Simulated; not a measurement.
**AlBH3+ (singlet): from Hartree-Fock to the top rungs, cc-pVDZ**

Aim: climb from Hartree-Fock through coupled cluster for AlBH3+ (singlet) at one geometry and basis, and see what each rung misses.

Method: cc-pVDZ, core rule «outside noble gas», up to 6 orbitals frozen; program: unnamed code, Gaussian basis.

Plan: UHF; CCSD(T) on RHF; BCCD(T) on RHF; CISD; CCSDT(Q) on RHF.

28 further runs of the same task are left out: 6 for a known fault of the program, 7 that didn't finish, 15 set aside as unsound or not needed.

## Step 1: What is computed

The geometry is a PBE0/def2-TZVP stationary point (not a proven minimum) of the parent state, kept for this charge and spin.

5 atoms, charge 1, spin multiplicity 1.

Atoms are counted from 1 here; the program's logs count them from 0.

Bond lengths: B1–Al2 1.995 Å, B1–H3 1.197 Å, B1–H4 1.197 Å, Al2–H5 1.587 Å. Angles: Al2–B1–H3 119.3°, Al2–B1–H4 119.3°, H3–B1–H4 121.4°, B1–Al2–H5 180.0°.

In the tables R marks a restricted determinant and U an unrestricted one; energies count from the table's Hartree-Fock row.

## Step 2: UHF

The input, in.yaml:

```yaml
crystal:
  periodic: [false, false, false]
  atoms:
    - {symbol: B, position_ang: [0.000000, 0.000000, 1.378062]}
    - {symbol: Al, position_ang: [0.000000, 0.000000, -0.616560]}
    - {symbol: H, position_ang: [0.000000, 1.043975, 1.963476]}
    - {symbol: H, position_ang: [0.000000, -1.043975, 1.963476]}
    - {symbol: H, position_ang: [0.000000, 0.000000, -2.203146]}
basis:
  gaussian: {orbitals: cc-pVDZ}
total_charge: 1
magnetization: {spin_polarized: true, initial_magnetization: 0}
hamiltonian: {xc: hf}
output: {orbitals: {seedname: orbitals}}
```

Launch:

```console
> dft run in.yaml --threads 1 --pin off --events-out ev --progress --plain --max-ram 2393MiB
```

Log:

```text
Functional definition: HF
  name "HF"
  cite "Fock, Z. Phys. 61, 126 (1930) doi:10.1007/BF01340294"
  parent pbe
  exchange = exact_x
  correlation = 0
441 factors; integrals over basis functions are off by at most 9.5e-4 eV
mean field evaluation 1: about -7292.4679 eV, gradient 9.9e0 eV
mean field evaluation 2: about -7292.4971 eV, gradient 9.9e0 eV
mean field evaluation 4: about -7293.4030 eV, gradient 6.0e-1 eV
mean field evaluation 8: about -7293.4077 eV, gradient 1.7e-4 eV
mean field evaluation 16: about -7293.3951 eV, gradient 3.4e-1 eV
mean field evaluation 32: about -7293.4077 eV, gradient 7.5e-6 eV
mean field -7293.40768837 eV, -268.0277888983 hartree, gradient 7.5e-6 eV, S^2 0.000000; 0 other end points of the search recorded, 0 dependent functions left out
reference -7293.40768837 eV, -268.0277888983 hartree; 10, 10 occupied and 37, 37 virtual orbitals, 441 factors
Total energy: -7293.40768837 eV, -268.0277888983 hartree
```

It took 0.66 s on 1 thread of Arm Neoverse N1, shared host.

From the report: ⟨S²⟩ of the determinant 0.000 (pure singlet: 0.00).

The unrestricted search falls back on the restricted solution.

## Step 3: CCSD(T) on RHF

in.yaml: that of step 2 with these lines changed.

```diff
@@ -11,4 +11,3 @@
 total_charge: 1
-magnetization: {spin_polarized: true, initial_magnetization: 0}
-hamiltonian: {xc: hf}
-output: {orbitals: {seedname: orbitals}}
+magnetization: {spin_polarized: false}
+correlation: {method: ccsd_t, electrons: outside_noble_gas}
```

The command is unchanged.

Log:

```text
Functional definition: HF
  name "HF"
  cite "Fock, Z. Phys. 61, 126 (1930) doi:10.1007/BF01340294"
  parent pbe
  exchange = exact_x
  correlation = 0
441 factors; integrals over basis functions are off by at most 9.5e-4 eV
mean field evaluation 1: about -7292.4997 eV, gradient 1.4e1 eV
mean field evaluation 2: about -7292.4990 eV, gradient 1.4e1 eV
mean field evaluation 4: about -7293.4035 eV, gradient 8.4e-1 eV
mean field evaluation 8: about -7293.4077 eV, gradient 4.9e-5 eV
mean field evaluation 16: about -7293.4077 eV, gradient 1.8e-6 eV
mean field -7293.40768837 eV, -268.0277888983 hartree, gradient 1.8e-6 eV, S^2 0.000000; 0 other end points of the search recorded, 0 dependent functions left out
6 core orbitals not correlated: weight in the atoms' cores, before any rotation towards them, 1.000 or more for the frozen orbitals, at most 0.000 for the correlated occupied ones
reference -7293.40768837 eV, -268.0277888983 hartree; 4, 4 occupied and 37, 37 virtual orbitals, 441 factors
second order -3.30514952 eV of doubles, -0.00000000 eV of singles
cycle   1  -3.95750408 eV  change   -6.5e-1 eV  update   6.1e-2
cycle   2  -4.20214365 eV  change   -2.4e-1 eV  update   2.2e-2
cycle   3  -4.21062160 eV  change   -8.5e-3 eV  update   6.1e-3
cycle   4  -4.21033177 eV  change    2.9e-4 eV  update   2.3e-3
cycle   5  -4.21032732 eV  change    4.4e-6 eV  update   7.2e-4
cycle   6  -4.21023194 eV  change    9.5e-5 eV  update   2.0e-4
cycle   7  -4.21022792 eV  change    4.0e-6 eV  update   6.5e-5
cycle   8  -4.21025121 eV  change   -2.3e-5 eV  update   2.2e-5
cycle   9  -4.21024737 eV  change    3.8e-6 eV  update   7.9e-6
perturbative correction -0.08030452 eV, -0.0029511366 hartree
Total energy: -7297.69824026 eV, -268.1854637722 hartree
```

Run time: 0.78 s. Hardware: 1 thread of Arm Neoverse N1, shared host.

From the report: correlation -4.2906 eV; T1 0.010; largest double amplitude 0.06.

## Step 4: BCCD(T) on RHF

in.yaml: that of step 3 with these lines changed.

```diff
@@ -12,2 +12,2 @@
 magnetization: {spin_polarized: false}
-correlation: {method: ccsd_t, electrons: outside_noble_gas}
+correlation: {method: bccd_t, electrons: outside_noble_gas}
```

Launched as before.

Log:

```text
Functional definition: HF
  name "HF"
  cite "Fock, Z. Phys. 61, 126 (1930) doi:10.1007/BF01340294"
  parent pbe
  exchange = exact_x
  correlation = 0
441 factors; integrals over basis functions are off by at most 9.5e-4 eV
mean field evaluation 1: about -7292.4997 eV, gradient 1.4e1 eV
mean field evaluation 2: about -7292.4990 eV, gradient 1.4e1 eV
mean field evaluation 4: about -7293.4035 eV, gradient 8.4e-1 eV
mean field evaluation 8: about -7293.4077 eV, gradient 4.9e-5 eV
mean field evaluation 16: about -7293.4077 eV, gradient 1.8e-6 eV
mean field -7293.40768837 eV, -268.0277888983 hartree, gradient 1.8e-6 eV, S^2 0.000000; 0 other end points of the search recorded, 0 dependent functions left out
6 core orbitals not correlated: weight in the atoms' cores, before any rotation towards them, 1.000 or more for the frozen orbitals, at most 0.000 for the correlated occupied ones
reference -7293.40768837 eV, -268.0277888983 hartree; 4, 4 occupied and 37, 37 virtual orbitals, 441 factors
second order -3.30514952 eV of doubles, -0.00000000 eV of singles
cycle   1  -3.96310787 eV  change   -6.6e-1 eV  update   6.1e-2
cycle   2  -4.20321615 eV  change   -2.4e-1 eV  update   2.2e-2
cycle   3  -4.20961731 eV  change   -6.4e-3 eV  update   6.1e-3
cycle   4  -4.20862217 eV  change    1.0e-3 eV  update   2.3e-3
cycle   5  -4.20853672 eV  change    8.5e-5 eV  update   7.2e-4
cycle   6  -4.20838930 eV  change    1.5e-4 eV  update   2.0e-4
cycle   7  -4.20838928 eV  change    2.4e-8 eV  update   6.4e-5
cycle   8  -4.20842097 eV  change   -3.2e-5 eV  update   2.3e-5
cycle   9  -4.20841718 eV  change    3.8e-6 eV  update   7.9e-6
perturbative correction -0.08241032 eV, -0.0030285236 hartree
Total energy: -7297.69851587 eV, -268.1854739006 hartree
```

Wall time 1.1 s (1 thread of Arm Neoverse N1, shared host).

From the report: correlation -4.2908 eV; largest double amplitude 0.06.

## Step 5: CISD

in.yaml: that of step 4 with these lines changed.

```diff
@@ -11,3 +11,2 @@
 total_charge: 1
-magnetization: {spin_polarized: false}
-correlation: {method: bccd_t, electrons: outside_noble_gas}
+correlation: {active_space: {ras: {orbitals: [4, 0, 37], electrons: 8, max_holes: 2, max_particles: 2}, fixed_orbitals: true}}
```

Same command.

Log:

```text
Functional definition: HF
  name "HF"
  cite "Fock, Z. Phys. 61, 126 (1930) doi:10.1007/BF01340294"
  parent pbe
  exchange = exact_x
  correlation = 0
441 factors; integrals over basis functions are off by at most 9.5e-4 eV
mean field evaluation 1: about -7292.4997 eV, gradient 1.4e1 eV
mean field evaluation 2: about -7292.4990 eV, gradient 1.4e1 eV
mean field evaluation 4: about -7293.4035 eV, gradient 8.4e-1 eV
mean field evaluation 8: about -7293.4077 eV, gradient 4.9e-5 eV
mean field -7293.40768837 eV, -268.0277888983 hartree, gradient 1.8e-6 eV, S^2 0.000000; 0 other end points of the search recorded, 0 dependent functions left out
reference -7293.40768837 eV, -268.0277888983 hartree; 10, 10 occupied and 37, 37 virtual orbitals, 441 factors
state -7297.38099444 eV, -268.1738052032 hartree
Total energy: -7297.38099444 eV, -268.1738052032 hartree
```

It took 1.7 s on 1 thread of Arm Neoverse N1, shared host.

From the report: 8,895 determinants.

## Step 6: CCSDT(Q) on RHF

in.yaml: that of step 5 with these lines changed.

```diff
@@ -11,2 +11,3 @@
 total_charge: 1
-correlation: {active_space: {ras: {orbitals: [4, 0, 37], electrons: 8, max_holes: 2, max_particles: 2}, fixed_orbitals: true}}
+magnetization: {spin_polarized: false}
+correlation: {method: ccsdt_q, electrons: outside_noble_gas}
```

Launched as before.

Log:

```text
Functional definition: HF
  name "HF"
  cite "Fock, Z. Phys. 61, 126 (1930) doi:10.1007/BF01340294"
  parent pbe
  exchange = exact_x
  correlation = 0
864 factors; integrals over basis functions are off by at most 1.7e-7 eV
mean field evaluation 1: about -7292.4997 eV, gradient 1.4e1 eV
mean field evaluation 2: about -7292.4990 eV, gradient 1.4e1 eV
mean field evaluation 4: about -7293.4035 eV, gradient 8.4e-1 eV
mean field evaluation 8: about -7293.4077 eV, gradient 4.9e-5 eV
mean field evaluation 16: about -7293.4077 eV, gradient 1.8e-6 eV
mean field -7293.40769924 eV, -268.0277892978 hartree, gradient 1.8e-6 eV, S^2 0.000000; 0 other end points of the search recorded, 0 dependent functions left out
6 core orbitals not correlated: weight in the atoms' cores, before any rotation towards them, 1.000 or more for the frozen orbitals, at most 0.000 for the correlated occupied ones
reference -7293.40769924 eV, -268.0277892978 hartree; 4, 4 occupied and 37, 37 virtual orbitals, 864 factors
second order -3.30518433 eV of doubles, -0.00000000 eV of singles
cycle   1  -3.95750061 eV  change   -6.5e-1 eV  update   6.5e-2
cycle   2  -4.28697342 eV  change   -3.3e-1 eV  update   2.7e-2
cycle   3  -4.30727908 eV  change   -2.0e-2 eV  update   9.1e-3
cycle   4  -4.31044636 eV  change   -3.2e-3 eV  update   4.5e-3
cycle   5  -4.31094407 eV  change   -5.0e-4 eV  update   1.6e-3
cycle   6  -4.31043775 eV  change    5.1e-4 eV  update   6.4e-4
cycle   7  -4.31036205 eV  change    7.6e-5 eV  update   2.3e-4
cycle   8  -4.31051542 eV  change   -1.5e-4 eV  update   1.0e-4
cycle   9  -4.31054434 eV  change   -2.9e-5 eV  update   4.9e-5
cycle  10  -4.31050282 eV  change    4.2e-5 eV  update   2.3e-5
cycle  11  -4.31049557 eV  change    7.2e-6 eV  update   1.1e-5
cycle  12  -4.31049864 eV  change   -3.1e-6 eV  update   4.2e-6
cycle  13  -4.31050313 eV  change   -4.5e-6 eV  update   2.0e-6
cycle  14  -4.31050507 eV  change   -1.9e-6 eV  update   8.0e-7
cycle  15  -4.31050518 eV  change   -1.1e-7 eV  update   3.3e-7
perturbative correction -0.00327934 eV, -0.0001205134 hartree
Total energy: -7297.72148376 eV, -268.1863179548 hartree
```

Wall time 12 s (1 thread of Arm Neoverse N1, shared host).

From the report: correlation -4.3138 eV; T1 0.011; largest double amplitude 0.07.

## Step 7: All levels against the top one

The yardstick is RCCSDT(Q), where the cluster series has nearly closed. Rows without a time come out of other runs: HF, MP2 and CCSD of CCSD(T), CCSDT of CCSDT(Q).

| method | energy from the lowest RHF (kcal/mol) | from RCCSDT(Q) (kcal/mol) | time |
| --- | --- | --- | --- |
| RHF | 0.00 | +99.48 |  |
| RMP2 | -76.22 | +23.26 |  |
| CISD | -91.63 | +7.85 | 1.7 s |
| RCCSD | -97.09 | +2.39 |  |
| RCCSD(T) | -98.94 | +0.54 | 0.78 s |
| BCCD(T) | -98.95 | +0.53 | 1.1 s |
| RCCSDT | -99.40 | +0.08 |  |
| RCCSDT(Q) | -99.48 | 0 | 12 s |

## Step 8: Outcome

```
                         quantity                      value
   RCCSDT(Q) below the RHF energy                 -4.3138 eV
              RMP2 from RCCSDT(Q)            +23.26 kcal/mol
             RCCSD from RCCSDT(Q)             +2.39 kcal/mol
          RCCSD(T) from RCCSDT(Q)             +0.54 kcal/mol
levels within 1 kcal/mol (43 meV)  RCCSD(T), BCCD(T), RCCSDT
                    T1 diagnostic                      0.010
```

**Reading.** RCCSD(T) lands +0.54 kcal/mol from the yardstick (0.5 % of the correlation energy). These misses are within one basis, not against nature.
